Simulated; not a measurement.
System: antifluorite Mg2Si. Method: r²SCAN+rVV10 (PAW).

Run with plane-wave cutoff 500 eV, 12×12×12 k mesh, Fermi–Dirac smearing 0.05 eV, scalar-relativistic PAW data made under PBE.

Computed at the level's own relaxed cell.

Q: What does this level give for the equilibrium volume per atom, lattice constant a and band gap?

A: 
equilibrium volume per atom: 21.12 Å³/atom
lattice constant a: 6.328 Å
band gap: 0.41 eV (on the SCF k mesh)

Measured, for comparison: band gap 0.77 eV (temperature not stated, no zero-point or thermal correction, indirect, Γ–X; as tabulated in Ryu et al. (2019), arXiv:1905.06140). Computed (rounded) less measured: band gap -0.36 eV.

The computed numbers hold no vibrational or temperature effects.

The result took roughly 40 core-seconds.
